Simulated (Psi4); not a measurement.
# H2S (hydrogen sulfide): HF/aug-cc-pVTZ

Aim: the vertical singlet–triplet gap of H2S (hydrogen sulfide) at HF/aug-cc-pVTZ, from 2 runs. 

Program for the calculation: Psi4 1.11.

2 further runs of the same task are left out: 1 that didn't finish, 1 set aside as unsound or not needed.

**What was measured.**

From NIST CCCBDB, for the gas: dipole moment 0.97 D.

How close the calculation comes is told below.

## (1) The structure to begin with

The species is H2S (3 atoms), meant as a singlet with charge 0. SMILES: `S`. The coordinates come from a PBE0-D4/def2-TZVP relaxation.

Bond lengths: S1–H2 1.341 Å, S1–H3 1.341 Å. Angles: H2–S1–H3 92.3°.

## (2) Energy and forces at HF/aug-cc-pVTZ

File job.json:

```json
{
  "schema_name": "qcschema_input",
  "schema_version": 1,
  "molecule": {
    "schema_name": "qcschema_molecule",
    "schema_version": 2,
    "symbols": ["S", "H", "H"],
    "geometry": [0.93635929, -0.53025715, 0.4609042, 0.18500419, 1.88537975, 0.30689152, -1.12136348, -1.3551226, -0.76779572],
    "molecular_charge": 0,
    "molecular_multiplicity": 1,
    "fix_symmetry": "c1",
    "fix_com": true,
    "fix_orientation": true
  },
  "driver": "gradient",
  "model": {
    "method": "scf",
    "basis": "aug-cc-pVTZ"
  },
  "keywords": {
    "puream": true,
    "e_convergence": 1e-09,
    "d_convergence": 1e-08,
    "scf_type": "pk"
  }
}
```

Command:

```sh
$ psi4 --qcschema job.json -n 1 --memory 1600MB
```

stdout, shortened:

```text
[...]
  Running in c1 symmetry.
[...]
  Nuclear repulsion =   12.899079527231988
[...]
  Multiplicity = 1
[...]
  Nalpha       = 9
  Nbeta        = 9
[...]
    Number of basis functions: 96
[...]
   @RHF iter   1:  -398.67932702879659   -2.64811e-01   2.23923e-03 ADIIS/DIIS
[...]
   @RHF iter  10:  -398.71378913273844   -2.50111e-12   2.04145e-09 DIIS
[...]
    Orbital Energies [Eh]
    ---------------------
    Doubly Occupied:
       1A    -91.967428     2A     -8.969399     3A     -6.650676
       4A     -6.649907     5A     -6.648624     6A     -0.981172
       7A     -0.588736     8A     -0.501288     9A     -0.385458
[...]
  @RHF Final Energy:  -398.71378913273844
   => Energetics <=
    Nuclear Repulsion Energy =             12.8990795272319883
    One-Electron Energy =                -576.5403594540248378
    Two-Electron Energy =                 164.9274907940544495
    Total Energy =                       -398.7137891327384409
[...]
 Multipole Moments:
 ------------------------------------------------------------------------------------
     Multipole            Electronic (a.u.)      Nuclear  (a.u.)        Total (a.u.)
 ------------------------------------------------------------------------------------
 L = 1.  Multiply by 2.5417464519 to convert [e a0] to [Debye]
 Dipole X            :        -14.3887753           14.0453894           -0.3433859
 Dipole Y            :          8.1483331           -7.9538572            0.1944759
 Dipole Z            :         -7.0825860            6.9135630           -0.1690230
 Magnitude           :                                                    0.4293059
[...]
  -Total Gradient:
     Atom            X                  Y                   Z
    ------   -----------------  -----------------  -----------------
       1        0.009662020561    -0.005437713204     0.004759608772
       2       -0.003853012874     0.005108420897    -0.001579199544
       3       -0.005809007688     0.000329292304    -0.003180409228
[...]
```

The result, in JSON:

```text
{
 "driver": "gradient",
 "model": {
  "method": "scf",
  "basis": "aug-cc-pVTZ"
 },
 "success": true,
 "return_result": [0.00966202056118376, -0.005437713203649719, 0.0047596087722699965, -0.0038530128742202824, 0.005108420896967059, -0.001579199544337953, -0.005809007688231227, 0.0003292923040876389, -0.003180409227672071],
 "properties": {
  "calcinfo_nbasis": 96,
  "calcinfo_nmo": 96,
  "calcinfo_nalpha": 9,
  "calcinfo_nbeta": 9,
  "calcinfo_natom": 3,
  "nuclear_repulsion_energy": 12.899079527231988,
  "return_energy": -398.71378913273844,
  "return_gradient": [0.00966202056118376, -0.005437713203649719, 0.0047596087722699965, -0.0038530128742202824, 0.005108420896967059, -0.001579199544337953, -0.005809007688231227, 0.0003292923040876389, -0.003180409227672071],
  "scf_one_electron_energy": -576.5403594540248,
  "scf_two_electron_energy": 164.92749079405445,
  "scf_dipole_moment": [-0.3433859440231757, 0.19447589300348156, -0.16902298164830576],
  "scf_total_energy": -398.71378913273844,
  "scf_total_gradient": [0.00966202056118376, -0.005437713203649719, 0.0047596087722699965, -0.0038530128742202824, 0.005108420896967059, -0.001579199544337953, -0.005809007688231227, 0.0003292923040876389, -0.003180409227672071],
  "scf_iterations": 10
 }
}
```

Wall time 10 s (1 thread of Intel Xeon Platinum 8375C at 2.90GHz (Ice Lake), shared host); peak memory 0.54 GiB.

## (3) The triplet, same level

File job.inp:

```
memory 1600 MB

molecule {
  0 3
  S      0.495500    -0.280600     0.243900
  H      0.097900     0.997700     0.162400
  H     -0.593400    -0.717100    -0.406300
  symmetry c1
}

set reference uhf
set puream true
set e_convergence 1e-09
set d_convergence 1e-08
set scf_type pk
set maxiter 100

e_tot, wfn = gradient('scf/aug-cc-pVTZ', return_wfn=True)
oeprop(wfn, 'MULLIKEN_CHARGES', 'WIBERG_LOWDIN_INDICES', 'DIPOLE')
```

Command:

```sh
$ psi4 -i job.inp -o job.out -n 1
```

job.out, shortened:

```text
[...]
  Running in c1 symmetry.
[...]
  Nuclear repulsion =   12.899079478906824
[...]
  Multiplicity = 3
[...]
  Nalpha       = 10
  Nbeta        = 8
[...]
    Number of basis functions: 96
[...]
   @UHF iter   1:  -398.48692570211438   -7.24095e-02   1.83317e-03 DIIS/ADIIS
[...]
   @UHF iter  20:  -398.52125293221798    1.40744e-10   5.42837e-09 DIIS
[...]
   @S^2 Observed:                2.015070922E+00
[...]
  @UHF Final Energy:  -398.52125293221798
   => Energetics <=
    Nuclear Repulsion Energy =             12.8990794789068239
    One-Electron Energy =                -574.0393114573189450
    Two-Electron Energy =                 162.6189790461941129
    Total Energy =                       -398.5212529322179762
  UHF NO Occupations:
  HONO-2 :    8  A 1.9936435
  HONO-1 :    9  A 1.0000000
[...]
  -Total Gradient:
     Atom            X                  Y                   Z
    ------   -----------------  -----------------  -----------------
       1       -0.027169144401     0.015599550894     0.000000000000
       2        0.000776008730    -0.034478178439    -0.000000000000
       3        0.026393135670     0.018878627545    -0.000000000000
[...]
 Multipole Moments:
 ------------------------------------------------------------------------------------
     Multipole            Electronic (a.u.)      Nuclear  (a.u.)        Total (a.u.)
 ------------------------------------------------------------------------------------
 L = 1.  Multiply by 2.5417464519 to convert [e a0] to [Debye]
 Dipole X            :          2.0887977           -1.4581145            0.6306832
 Dipole Y            :         -1.0859568            0.7450325           -0.3409243
 Dipole Z            :          0.0000000            0.0000000            0.0000000
 Magnitude           :                                                    0.7169314
[...]
  Mulliken Charges: (a.u.)
   Center  Symbol    Alpha    Beta     Spin     Total
       1     S     8.36235  7.29307  1.06929  0.34458
       2     H     0.82802  0.35219  0.47583 -0.18021
       3     H     0.80962  0.35474  0.45488 -0.16436
   Total alpha = 10.00000, Total beta =  8.00000, Total charge = -0.00000
  Wiberg Bond Indices using Orthogonal Lowdin Orbitals:
  Total Bond Index:
  Irrep: 1 Size: 3 x 3
[...]
```

Run time: 11 s. Hardware: 1 thread of Intel Xeon Platinum 8375C at 2.90GHz (Ice Lake), shared host; peak memory 0.54 GiB.

## (4) What came out

At HF/aug-cc-pVTZ:

```
                                        quantity          value
                           singlet: total energy  -398.71379 Eh
                          singlet: dipole moment         1.09 D
                            singlet: HOMO energy      -10.49 eV
                            singlet: LUMO energy        0.78 eV
                          singlet: HOMO–LUMO gap       11.27 eV
               singlet: largest force on an atom     0.620 eV/Å
                           triplet: total energy  -398.52125 Eh
                          triplet: dipole moment         1.82 D
     triplet: HOMO energy (highest over α and β)       -4.10 eV
      triplet: LUMO energy (lowest over α and β)       -2.32 eV
                                   triplet: ⟨S²⟩          2.015
               triplet: largest force on an atom     1.773 eV/Å
vertical energy of the triplet above the singlet       5.239 eV
```

**Reading.** At this shape the triplet lies 5.24 eV (506 kJ/mol) above the singlet. The largest force (singlet) is 0.62 eV/Å: the shape isn't a stationary point for this species at this level. At HF/aug-cc-pVTZ: The measured dipole moment is 0.97 D (NIST CCCBDB); the computed value is 0.12 D (12 %) too high. Mulliken charges (triplet) run from -0.18 on H2 to +0.34 on S1; in a basis this large or diffuse they mean little.
